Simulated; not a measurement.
# NH₄+ (singlet): correlated methods under varied settings at distance N1–H4 = 1.858 Å

What do other methods and options give for NH₄+ (singlet) at this geometry, and how long do they take?

The runs use an electronic-structure code, Gaussian basis; the settings change from run to run.

18 further runs of the same task are left out: 15 that didn't finish, 3 set aside as unsound or not needed.

### 1 The system

The geometry derives from a PBE0/def2-TZVP stationary point (not a proven minimum). One bond is set to the value named and the two fragments are kept rigid.

5 atoms, charge 1, spin multiplicity 1.

Atoms are counted from 1 here; the program's logs count them from 0.

Bond lengths: N1–H2 1.024 Å, N1–H3 1.024 Å, N1–H5 1.024 Å. Angles: H2–N1–H3 109.5°, H2–N1–H5 109.5°, H3–N1–H5 109.5°.

Geometry (Å):

```
N     0.02683   -0.02686    0.02707
H     0.61717    0.56544    0.61728
H    -0.56609   -0.61510    0.61875
H    -1.04231    1.04340   -1.05166
H     0.61839   -0.62051   -0.56056
```

### 2 MP2 on RHF/aug-cc-pVDZ

The input, in.yaml:

```yaml
crystal:
  periodic: [false, false, false]
  atoms:
    - {symbol: N, position_ang: [0.026830, -0.026858, 0.027070]}
    - {symbol: H, position_ang: [0.617173, 0.565444, 0.617284]}
    - {symbol: H, position_ang: [-0.566091, -0.615104, 0.618754]}
    - {symbol: H, position_ang: [-1.042309, 1.043398, -1.051660]}
    - {symbol: H, position_ang: [0.618391, -0.620511, -0.560561]}
basis:
  gaussian: {orbitals: aug-cc-pVDZ}
total_charge: 1
magnetization: {spin_polarized: false}
correlation: {method: mp2, electrons: outside_noble_gas}
```

The run is started by

```
$ dft run in.yaml --threads 1 --pin off --events-out ev --progress --plain --max-ram 2393MiB
```

Standard output:

```text
Functional definition: HF
  name "HF"
  cite "Fock, Z. Phys. 61, 126 (1930) doi:10.1007/BF01340294"
  parent pbe
  exchange = exact_x
  correlation = 0
562 factors; integrals over basis functions are off by at most 8.9e-4 eV
mean field evaluation 1: about -1526.7444 eV, gradient 5.9e1 eV
mean field evaluation 2: about -1526.7436 eV, gradient 5.9e1 eV
mean field evaluation 4: about -1534.3589 eV, gradient 2.5e0 eV
mean field evaluation 8: about -1534.3965 eV, gradient 1.2e-4 eV
mean field -1534.39654974 eV, -56.3880331516 hartree, gradient 1.6e-6 eV, S^2 0.000000; 0 other end points of the search recorded, 0 dependent functions left out; unrestricted orbitals would lower it
mean field evaluation 16: about -1534.7570 eV, gradient 4.4e-1 eV
1 core orbitals not correlated: weight in the atoms' cores, before any rotation towards them, 1.000 or more for the frozen orbitals, at most 0.000 for the correlated occupied ones
reference -1534.39654974 eV, -56.3880331516 hartree; 4, 4 occupied and 54, 54 virtual orbitals, 562 factors
second order -5.80797033 eV of doubles, -0.00000000 eV of singles
Total energy: -1540.20452007 eV, -56.6014721246 hartree
```

Wall time 0.24 s (1 thread of Arm Neoverse V2, shared host).

### 3 MP2 on RHF/6-31++G**

Changes to in.yaml since step 2:

```diff
@@ -9,5 +9,5 @@
 basis:
-  gaussian: {orbitals: aug-cc-pVDZ}
+  gaussian: {orbitals: "6-31++G**"}
 total_charge: 1
 magnetization: {spin_polarized: false}
-correlation: {method: mp2, electrons: outside_noble_gas}
+correlation: {method: mp2, electrons: all}
```

Same command.

Standard output:

```text
Functional definition: HF
  name "HF"
  cite "Fock, Z. Phys. 61, 126 (1930) doi:10.1007/BF01340294"
  parent pbe
  exchange = exact_x
  correlation = 0
405 factors; integrals over basis functions are off by at most 6.7e-4 eV
mean field evaluation 1: about -1526.5952 eV, gradient 6.0e1 eV
mean field evaluation 2: about -1526.5943 eV, gradient 6.0e1 eV
mean field evaluation 4: about -1534.2528 eV, gradient 2.4e0 eV
mean field evaluation 8: about -1534.2857 eV, gradient 1.3e-4 eV
mean field -1534.28565491 eV, -56.3839578418 hartree, gradient 2.8e-6 eV, S^2 0.000000; 0 other end points of the search recorded, 0 dependent functions left out; unrestricted orbitals would lower it
mean field evaluation 16: about -1534.6249 eV, gradient 3.2e-1 eV
reference -1534.28565491 eV, -56.3839578418 hartree; 5, 5 occupied and 38, 38 virtual orbitals, 405 factors
second order -5.74264651 eV of doubles, -0.00000000 eV of singles
Total energy: -1540.02830142 eV, -56.5949962087 hartree
```

It took 0.15 s on 1 thread of Arm Neoverse V2, shared host.

### 4 CASCI(6,3)/def2-mTZVP

Changes to in.yaml since step 3:

```diff
@@ -9,5 +9,6 @@
 basis:
-  gaussian: {orbitals: "6-31++G**"}
+  gaussian: {orbitals: def2-mTZVP}
 total_charge: 1
-magnetization: {spin_polarized: false}
-correlation: {method: mp2, electrons: all}
+correlation: {active_space: {window: {electrons: 6, orbitals: 3}, fixed_orbitals: true}}
+scf: {lower_state_search: light}
+output: {forces: true}
```

Same command.

Standard output, shortened:

```text
Functional definition: HF
  name "HF"
  cite "Fock, Z. Phys. 61, 126 (1930) doi:10.1007/BF01340294"
  parent pbe
[...]
301 factors; integrals over basis functions are off by at most 1.2e-3 eV
[...]
mean field -1534.51598096 eV, -56.3924221681 hartree, gradient 3.0e-6 eV, S^2 0.000000; 0 other end points of the search recorded, 0 dependent functions left out
reference -1534.51598096 eV, -56.3924221681 hartree; 5, 5 occupied and 26, 26 virtual orbitals, 301 factors
state -1534.51598096 eV, -56.3924221681 hartree
[...]
Total energy: -1534.51598096 eV, -56.3924221681 hartree
Atom 0 at     0.026830    -0.026858     0.027070 Å, force    -1.842313     1.844244    -1.858847 eV/Å
Atom 1 at     0.617173     0.565444     0.617284 Å, force    -0.557376    -0.141390    -0.559168 eV/Å
Atom 2 at    -0.566091    -0.615104     0.618754 Å, force     0.141972     0.556351    -0.560035 eV/Å
Atom 3 at    -1.042309     1.043398    -1.051660 Å, force     2.815813    -2.818754     2.841074 eV/Å
Atom 4 at     0.618391    -0.620511    -0.560561 Å, force    -0.558096     0.559548     0.136977 eV/Å
Dipole moment:    -0.244499     0.244754    -0.246692 e Å
```

It took 0.15 s on 1 thread of Arm Neoverse V2, shared host.

From the report: 1 determinant; active occupations 2.00, 2.00, 2.00. With so small a space the active step adds no correlation: the energy is the mean field's.

### 5 MP2 on RHF/def2-SVP

Changes to in.yaml since step 4:

```diff
@@ -9,6 +9,6 @@
 basis:
-  gaussian: {orbitals: def2-mTZVP}
+  gaussian: {orbitals: def2-SVP}
 total_charge: 1
-correlation: {active_space: {window: {electrons: 6, orbitals: 3}, fixed_orbitals: true}}
-scf: {lower_state_search: light}
+magnetization: {spin_polarized: false}
+correlation: {method: mp2, electrons: valence}
 output: {forces: true}
```

Launched as before.

Standard output, shortened:

```text
Functional definition: HF
  name "HF"
  cite "Fock, Z. Phys. 61, 126 (1930) doi:10.1007/BF01340294"
  parent pbe
[...]
353 factors; integrals over basis functions are off by at most 7.8e-4 eV
[...]
mean field -1533.02880667 eV, -56.3377695211 hartree, gradient 1.5e-6 eV, S^2 0.000000; 0 other end points of the search recorded, 0 dependent functions left out; unrestricted orbitals would lower it
[...]
1 core orbitals not correlated: weight in the atoms' cores, before any rotation towards them, 1.000 or more for the frozen orbitals, at most 0.000 for the correlated occupied ones
reference -1533.02880667 eV, -56.3377695211 hartree; 4, 4 occupied and 29, 29 virtual orbitals, 353 factors
second order -5.58669667 eV of doubles, -0.00000000 eV of singles
[...]
Total energy: -1538.61550335 eV, -56.5430768370 hartree
Atom 0 at     0.026830    -0.026858     0.027070 Å, force    -1.992886     1.994973    -2.010770 eV/Å
Atom 1 at     0.617173     0.565444     0.617284 Å, force    -0.030569     0.469881    -0.032855 eV/Å
Atom 2 at    -0.566091    -0.615104     0.618754 Å, force    -0.469851     0.031605    -0.032308 eV/Å
Atom 3 at    -1.042309     1.043398    -1.051660 Å, force     2.523422    -2.526058     2.546060 eV/Å
Atom 4 at     0.618391    -0.620511    -0.560561 Å, force    -0.030117     0.029599    -0.470126 eV/Å
Dipole moment:    -0.190636     0.190835    -0.192346 e Å
```

It took 0.15 s on 1 thread of Arm Neoverse V2, shared host.

### 6 BCCD on RHF/6-31G

Changes to in.yaml since step 5:

```diff
@@ -9,6 +9,5 @@
 basis:
-  gaussian: {orbitals: def2-SVP}
+  gaussian: {orbitals: 6-31G}
 total_charge: 1
 magnetization: {spin_polarized: false}
-correlation: {method: mp2, electrons: valence}
-output: {forces: true}
+correlation: {method: bccd, electrons: outside_noble_gas}
```

Same command.

Standard output, shortened:

```text
Functional definition: HF
  name "HF"
  cite "Fock, Z. Phys. 61, 126 (1930) doi:10.1007/BF01340294"
  parent pbe
[...]
260 factors; integrals over basis functions are off by at most 2.5e-4 eV
[...]
mean field -1533.56915556 eV, -56.3576269764 hartree, gradient 4.4e-6 eV, S^2 0.000000; 0 other end points of the search recorded, 0 dependent functions left out; unrestricted orbitals would lower it
1 core orbitals not correlated: weight in the atoms' cores, before any rotation towards them, 1.000 or more for the frozen orbitals, at most 0.000 for the correlated occupied ones
reference -1533.56915556 eV, -56.3576269764 hartree; 4, 4 occupied and 12, 12 virtual orbitals, 260 factors
second order -3.79295651 eV of doubles, -0.00000000 eV of singles
cycle   1  -4.00911043 eV  change   -2.2e-1 eV  update   7.7e-2
[...]
cycle   9  -4.35891880 eV  change    5.3e-7 eV  update   4.3e-6
Total energy: -1537.92807436 eV, -56.5178142876 hartree
```

Wall time 0.18 s (1 thread of Arm Neoverse V2, shared host).

From the report: correlation -4.3589 eV; largest double amplitude 0.22.

### 7 HF/cc-pVDZ

Changes to in.yaml since step 6:

```diff
@@ -9,5 +9,6 @@
 basis:
-  gaussian: {orbitals: 6-31G}
+  gaussian: {orbitals: cc-pVDZ, fitting: {mean_field: def2-universal-jkfit}}
 total_charge: 1
 magnetization: {spin_polarized: false}
-correlation: {method: bccd, electrons: outside_noble_gas}
+hamiltonian: {xc: hf}
+output: {orbitals: {seedname: orbitals}}
```

Launched as before.

Standard output:

```text
Functional definition: HF
  name "HF"
  cite "Fock, Z. Phys. 61, 126 (1930) doi:10.1007/BF01340294"
  parent pbe
  exchange = exact_x
  correlation = 0
149 factors; integrals over basis functions are off by at most 5.9e-1 eV
mean field evaluation 1: about -1527.8512 eV, gradient 5.3e1 eV
mean field evaluation 2: about -1531.3486 eV, gradient 3.7e1 eV
mean field evaluation 4: about -1534.2862 eV, gradient 8.5e-1 eV
mean field -1534.28895218 eV, -56.3840790141 hartree, gradient 8.5e-5 eV, S^2 0.000000; 0 other end points of the search recorded, 0 dependent functions left out
reference -1534.28895218 eV, -56.3840790141 hartree; 5, 5 occupied and 29, 29 virtual orbitals, 149 factors
Total energy: -1534.28895218 eV, -56.3840790141 hartree
```

It took 0.06 s on 1 thread of Arm Neoverse V2, shared host.

### 8 HF/def2-TZVP

Changes to in.yaml since step 7:

```diff
@@ -9,3 +9,3 @@
 basis:
-  gaussian: {orbitals: cc-pVDZ, fitting: {mean_field: def2-universal-jkfit}}
+  gaussian: {orbitals: def2-TZVP}
 total_charge: 1
```

Launched as before.

Standard output:

```text
Functional definition: HF
  name "HF"
  cite "Fock, Z. Phys. 61, 126 (1930) doi:10.1007/BF01340294"
  parent pbe
  exchange = exact_x
  correlation = 0
358 factors; their error is unknown
mean field evaluation 1: about -1527.5418 eV, gradient 5.9e1 eV
mean field evaluation 2: about -1531.2441 eV, gradient 4.2e1 eV
mean field evaluation 4: about -1534.7409 eV, gradient 9.8e-1 eV
mean field evaluation 8: about -1534.7583 eV, gradient 2.7e-1 eV
mean field -1534.75840088 eV, -56.4013309359 hartree, gradient 8.4e-5 eV, S^2 0.000000; 0 other end points of the search recorded, 0 dependent functions left out
reference -1534.75840088 eV, -56.4013309359 hartree; 5, 5 occupied and 50, 50 virtual orbitals, 358 factors
Total energy: -1534.75840088 eV, -56.4013309359 hartree
```

It took 0.12 s on 1 thread of Arm Neoverse V2, shared host.

### 9 MP2 on RHF/6-31G

Changes to in.yaml since step 8:

```diff
@@ -9,6 +9,7 @@
 basis:
-  gaussian: {orbitals: def2-TZVP}
+  gaussian: {orbitals: 6-31G}
 total_charge: 1
 magnetization: {spin_polarized: false}
-hamiltonian: {xc: hf}
-output: {orbitals: {seedname: orbitals}}
+correlation: {method: mp2, electrons: outside_noble_gas}
+accuracy: high
+scf: {lower_state_search: off}
```

The command is unchanged.

Standard output, shortened:

```text
Functional definition: HF
  name "HF"
  cite "Fock, Z. Phys. 61, 126 (1930) doi:10.1007/BF01340294"
  parent pbe
[...]
409 factors; integrals over basis functions are off by at most 2.4e-9 eV
[...]
mean field -1533.56914762 eV, -56.3576266845 hartree, gradient 3.6e-8 eV, S^2 0.000000; 0 other end points of the search recorded, 0 dependent functions left out
1 core orbitals not correlated: weight in the atoms' cores, before any rotation towards them, 1.000 or more for the frozen orbitals, at most 0.000 for the correlated occupied ones
reference -1533.56914762 eV, -56.3576266845 hartree; 4, 4 occupied and 12, 12 virtual orbitals, 409 factors
second order -3.79302609 eV of doubles, -0.00000000 eV of singles
Total energy: -1537.36217371 eV, -56.4970178223 hartree
Checks for a lower state left out: stability, starts, cluster_reference, orbital_swaps, neighbouring_geometries, increment
```

Wall time 0.09 s (1 thread of Arm Neoverse V2, shared host).

### 10 CISD/6-31G

Changes to in.yaml since step 9:

```diff
@@ -9,7 +9,6 @@
 basis:
-  gaussian: {orbitals: 6-31G}
+  gaussian: {orbitals: 6-31G, point_charges: [{charge: -1.00, position_ang: [3.503, -0.764, -0.251]}]}
 total_charge: 1
-magnetization: {spin_polarized: false}
-correlation: {method: mp2, electrons: outside_noble_gas}
-accuracy: high
+correlation: {active_space: {ras: {orbitals: [5, 0, 12], electrons: 10, max_holes: 2, max_particles: 2}, fixed_orbitals: true}}
 scf: {lower_state_search: off}
+output: {forces: true}
```

The command is unchanged.

Standard output, shortened:

```text
Functional definition: HF
  name "HF"
  cite "Fock, Z. Phys. 61, 126 (1930) doi:10.1007/BF01340294"
  parent pbe
[...]
260 factors; integrals over basis functions are off by at most 2.3e-4 eV
[...]
mean field -1537.42099883 eV, -56.4991796056 hartree, gradient 4.3e-6 eV, S^2 0.000000; 0 other end points of the search recorded, 0 dependent functions left out
reference -1537.42099883 eV, -56.4991796056 hartree; 5, 5 occupied and 12, 12 virtual orbitals, 260 factors
state -1541.64658844 eV, -56.6544671594 hartree
[...]
Total energy: -1541.64658844 eV, -56.6544671594 hartree
Atom 0 at     0.026830    -0.026858     0.027070 Å, force    -1.435877     1.147860    -1.094781 eV/Å
Atom 1 at     0.617173     0.565444     0.617284 Å, force     0.145290     0.548443    -0.430039 eV/Å
Atom 2 at    -0.566091    -0.615104     0.618754 Å, force    -0.547214     0.288427    -0.310778 eV/Å
Atom 3 at    -1.042309     1.043398    -1.051660 Å, force     2.515885    -2.462751     2.466812 eV/Å
Atom 4 at     0.618391    -0.620511    -0.560561 Å, force     0.443754     0.271562    -0.693466 eV/Å
Dipole moment:     0.013309     0.039947    -0.069411 e Å
Checks for a lower state left out: starts, cluster_reference, orbital_swaps, neighbouring_geometries, increment
```

Wall time 0.24 s (1 thread of Arm Neoverse V2, shared host).

From the report: 5,041 determinants.

### 11 All runs side by side

Where basis and cores are those of an earlier FCI/6-31G run (-1538.0388 eV), and the state is the same kind, the miss against it is given.

```tsv
level	correlated	functions	energy (eV)	from FCI (meV)	time
MP2 on RHF/aug-cc-pVDZ	outside noble gas	59	-1540.2045		0.24 s
MP2 on RHF/6-31++G**	all	43	-1540.0283		0.15 s
CASCI(6,3)/def2-mTZVP		31	-1534.5160		0.15 s
MP2 on RHF/def2-SVP	valence	34	-1538.6155		0.15 s
BCCD on RHF/6-31G	outside noble gas	17	-1537.9281	110.7	0.18 s
HF/cc-pVDZ		34	-1534.2890		0.06 s
HF/def2-TZVP		55	-1534.7584		0.12 s
MP2 on RHF/6-31G	outside noble gas	17	-1537.3622	676.6	0.09 s
CISD/6-31G (beside a point charge)	all	17	-1541.6466		0.24 s
```

### 12 Outcome

```
quantity                           value
    runs                               9
quickest              HF/cc-pVDZ, 0.06 s
 slowest  MP2 on RHF/aug-cc-pVDZ, 0.24 s
```

**Reading.** Total energies in different bases, with other cores or another treatment of relativity can't be set against each other. MP2 on RHF/aug-cc-pVDZ took 4 times as long as HF/cc-pVDZ; the jobs differ in more than the method. Among the correlated runs with a miss given, it spans +111 to +677 meV.
